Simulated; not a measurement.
# NaPH2 (triplet): correlated methods under varied settings at scale of all distances = 1.737, part 2 of 2

Gaussian basis; the settings change from run to run. The steps go on from the part before.

**6. BCCD(T)/6-31G**

in.yaml

```yaml
crystal:
  periodic: [false, false, false]
  atoms:
    - {symbol: P, position_ang: [0.000000, 0.074843, 2.580381]}
    - {symbol: Na, position_ang: [0.000000, -0.024312, -3.828329]}
    - {symbol: H, position_ang: [0.000000, 0.610363, 5.001935]}
    - {symbol: H, position_ang: [0.000000, -2.355724, 3.022632]}
basis:
  gaussian: {orbitals: 6-31G}
magnetization: {spin_polarized: true, initial_magnetization: 2}
hamiltonian: {xc: {name: PBE0}}
correlation: {method: bccd_t, electrons: valence}
scf: {omitted_lower_state_checks: [cluster_reference]}
```

Started as:

```sh
dft run in.yaml --threads 1 --pin off --events-out ev --progress --plain --max-ram 2393MiB
```

The log of the run, shortened:

```text
Functional definition: PBE0
  name "PBE0"
  cite "Adamo & Barone, J. Chem. Phys. 110, 6158 (1999) doi:10.1063/1.478522"
  cite "Perdew, Burke & Ernzerhof, Phys. Rev. Lett. 77, 3865 (1996) doi:10.1103/PhysRevLett.77.3865"
  parent pbe
[...]
336 factors; integrals over basis functions are off by at most 3.6e-4 eV
[...]
mean field -13722.99527227 eV, -504.3107744757 hartree, gradient 4.5e-6 eV, S^2 3.149465; 12 other end points of the search recorded, 0 dependent functions left out
6 core orbitals not correlated: weight in the atoms' cores, before any rotation towards them, 1.000 or more for the frozen orbitals, at most 0.000 for the correlated occupied ones
reference -13701.26910885 eV, -503.5123526964 hartree; 9, 7 occupied and 15, 17 virtual orbitals, 336 factors
second order -0.84846367 eV of doubles, -0.27098534 eV of singles
cycle   1  -1.30711829 eV  change   -1.8e-1 eV  update   5.2e-2
[...]
cycle  24  -1.75928441 eV  change   -8.1e-6 eV  update   1.0e-5
perturbative correction -0.07049031 eV, -0.0025904711 hartree
Total energy: -13703.09888357 eV, -503.5795956773 hartree
Checks for a lower state left out: cluster_reference
```

It took 4.7 s on 1 thread of AMD EPYC 9B45, shared host.

From the report: ⟨S²⟩ of the determinant 3.149 (pure triplet: 2.00); correlation -1.8298 eV; largest double amplitude 0.22. The determinant is far from a pure spin state, so its energy mixes those of several spin states (harmless only where they are near-degenerate, as at dissociation).

**7. FCI states/STO-3G**

in.yaml

```yaml
crystal:
  periodic: [false, false, false]
  atoms:
    - {symbol: P, position_ang: [0.000000, 0.074843, 2.580381]}
    - {symbol: Na, position_ang: [0.000000, -0.024312, -3.828329]}
    - {symbol: H, position_ang: [0.000000, 0.610363, 5.001935]}
    - {symbol: H, position_ang: [0.000000, -2.355724, 3.022632]}
basis:
  gaussian: {orbitals: STO-3G}
magnetization: {spin_polarized: false, initial_magnetization: 2}
correlation: {active_space: {window: {electrons: 8, orbitals: 10}, states: [{multiplicity: 3, weights: [1, 1]}], fixed_orbitals: true}}
accuracy: high
```

The command is unchanged.

The log of the run, shortened:

```text
Functional definition: HF
  name "HF"
  cite "Fock, Z. Phys. 61, 126 (1930) doi:10.1007/BF01340294"
  parent pbe
[...]
285 factors; integrals over basis functions are off by at most 2.0e-8 eV
[...]
mean field -13533.85356908 eV, -497.3599450884 hartree, gradient 1.3e-8 eV, S^2 2.000000; 12 other end points of the search recorded, 0 dependent functions left out
reference -13533.85356908 eV, -497.3599450884 hartree; 15, 13 occupied and 5, 7 virtual orbitals, 285 factors
state -13537.52148169 eV, -497.4947383904 hartree
state -13536.86188231 eV, -497.4704985602 hartree
Total energy: -13537.19168200 eV, -497.4826184753 hartree
```

Wall time 0.39 s (1 thread of AMD EPYC 9B45, shared host).

**8. CISD/def2-SVPD**

in.yaml

```yaml
crystal:
  periodic: [false, false, false]
  atoms:
    - {symbol: P, position_ang: [0.000000, 0.074843, 2.580381]}
    - {symbol: Na, position_ang: [0.000000, -0.024312, -3.828329]}
    - {symbol: H, position_ang: [0.000000, 0.610363, 5.001935]}
    - {symbol: H, position_ang: [0.000000, -2.355724, 3.022632]}
basis:
  gaussian: {orbitals: def2-SVPD, fitting: {mean_field: def2-universal-jkfit}}
magnetization: {spin_polarized: false, initial_magnetization: 2}
correlation: {active_space: {ras: {orbitals: [7, 2, 43], electrons: 16, max_holes: 2, max_particles: 2}, fixed_orbitals: true}}
```

Launched as before.

The log of the run:

```text
Functional definition: HF
  name "HF"
  cite "Fock, Z. Phys. 61, 126 (1930) doi:10.1007/BF01340294"
  parent pbe
  exchange = exact_x
  correlation = 0
276 factors; integrals over basis functions are off by at most 5.9e-1 eV
mean field evaluation 1: about -13693.3069 eV, gradient 6.7e0 eV
mean field evaluation 2: about -13694.5521 eV, gradient 9.2e0 eV
mean field evaluation 4: about -13695.2154 eV, gradient 2.0e0 eV
mean field evaluation 8: about -13695.2585 eV, gradient 2.3e-6 eV
mean field evaluation 16: about -13689.7987 eV, gradient 1.9e1 eV
mean field evaluation 32: about -13691.9594 eV, gradient 9.4e0 eV
mean field evaluation 64: about -13693.2196 eV, gradient 4.8e0 eV
mean field -13695.25852687 eV, -503.2914678827 hartree, gradient 2.3e-6 eV, S^2 2.000000; 6 other end points of the search recorded, 0 dependent functions left out
reference -13695.25852687 eV, -503.2914678827 hartree; 15, 13 occupied and 43, 45 virtual orbitals, 276 factors
state -13700.33499521 eV, -503.4780246533 hartree
Total energy: -13700.33499521 eV, -503.4780246533 hartree
```

Run time: 15 s. Hardware: 1 thread of AMD EPYC 9B45, shared host; peak memory 0.26 GiB.

From the report: 392,838 determinants.

**9. CCSDT(Q)/B on UHF/6-31G**

in.yaml

```yaml
crystal:
  periodic: [false, false, false]
  atoms:
    - {symbol: P, position_ang: [0.000000, 0.074843, 2.580381]}
    - {symbol: Na, position_ang: [0.000000, -0.024312, -3.828329]}
    - {symbol: H, position_ang: [0.000000, 0.610363, 5.001935]}
    - {symbol: H, position_ang: [0.000000, -2.355724, 3.022632]}
basis:
  gaussian: {orbitals: 6-31G}
magnetization: {spin_polarized: true, initial_magnetization: 2}
correlation: {method: ccsdt_q_b, electrons: valence}
```

Launched as before.

The log of the run, shortened:

```text
Functional definition: HF
  name "HF"
  cite "Fock, Z. Phys. 61, 126 (1930) doi:10.1007/BF01340294"
  parent pbe
[...]
576 factors; integrals over basis functions are off by at most 6.2e-8 eV
[...]
mean field -13701.89400195 eV, -503.5353170943 hartree, gradient 2.8e-6 eV, S^2 3.670093; 21 other end points of the search recorded, 0 dependent functions left out
determinant -13701.89400195 eV, -503.5353170943 hartree, with singles and doubles -13702.88306042 eV, -503.5716643225 hartree
determinant -13701.31073446 eV, -503.5138824096 hartree, with singles and doubles -13702.03193029 eV, -503.5403858672 hartree
determinant -13701.29518093 eV, -503.5133108277 hartree, with singles and doubles -13702.00685764 eV, -503.5394644644 hartree
determinant -13700.85955612 eV, -503.4973019111 hartree, with singles and doubles -13702.55495744 eV, -503.5596067605 hartree
[...]
determinant -13700.20460893 eV, -503.4732330459 hartree, with singles and doubles -13703.07598787 eV, -503.5787542757 hartree
determinant -13700.18075706 eV, -503.4723565060 hartree, with singles and doubles -13702.84810862 eV, -503.5703798679 hartree
determinant -13700.18075706 eV, -503.4723565060 hartree, with singles and doubles -13703.07529223 eV, -503.5787287112 hartree
6 core orbitals not correlated: weight in the atoms' cores, before any rotation towards them, 1.000 or more for the frozen orbitals, at most 0.000 for the correlated occupied ones
reference -13701.89400195 eV, -503.5353170943 hartree; 9, 7 occupied and 15, 17 virtual orbitals, 576 factors
second order -0.47718316 eV of doubles, -0.00000000 eV of singles
cycle   1  -0.60068044 eV  change   -1.2e-1 eV  update   4.4e-2
[...]
cycle  46  -1.20596892 eV  change    1.5e-7 eV  update   1.9e-6
perturbative correction -0.00773326 eV, -0.0002841922 hartree
Total energy: -13703.10770413 eV, -503.5799198268 hartree
```

Run time: 29 s. Hardware: 1 thread of AMD EPYC 9B45, shared host; peak memory 0.32 GiB.

From the report: ⟨S²⟩ of the determinant 3.670 (pure triplet: 2.00); correlation -1.2137 eV; T1 0.069; largest double amplitude 0.23. The determinant is far from a pure spin state, so its energy mixes those of several spin states (harmless only where they are near-degenerate, as at dissociation).

**10. The runs in one table**

 † marks a result that the program doubts.

```
                                                        level         correlated  functions  energy (eV)    time
                                               CISD/def2-TZVP  outside noble gas         81  -13705.3013     6 s
                                         MP2 on ROHF/STO-3G †            valence         20  -13535.8433  0.27 s
                                     CCSDT on ROHF/def2-mTZVP  outside noble gas         42  -13705.6885   6.5 s
MRCISD+Q(relaxed)(4,6)/6-31G (excited root 2 of an average) †  outside noble gas         30  -13701.5900   6.5 s
                             BCCD(T)/6-31G (on PBE0 orbitals)            valence         30  -13703.0989   4.7 s
                           FCI states/STO-3G (several states)  outside noble gas         20  -13537.1917  0.39 s
                                               CISD/def2-SVPD            valence         58  -13700.3350    15 s
                                      CCSDT(Q)/B on UHF/6-31G            valence         30  -13703.1077    29 s
```

**11. Summary of results**

What follows sums up all 2 parts.

| quantity | value |
| --- | --- |
| runs | 8 |
| quickest | MP2 on ROHF/STO-3G †, 0.27 s |
| slowest | CCSDT(Q)/B on UHF/6-31G, 29 s |

In words: Total energies in different bases, with other cores or another treatment of relativity can't be set against each other. CCSDT(Q)/B on UHF/6-31G took 106 times as long as MP2 on ROHF/STO-3G †; the jobs differ in more than the method.
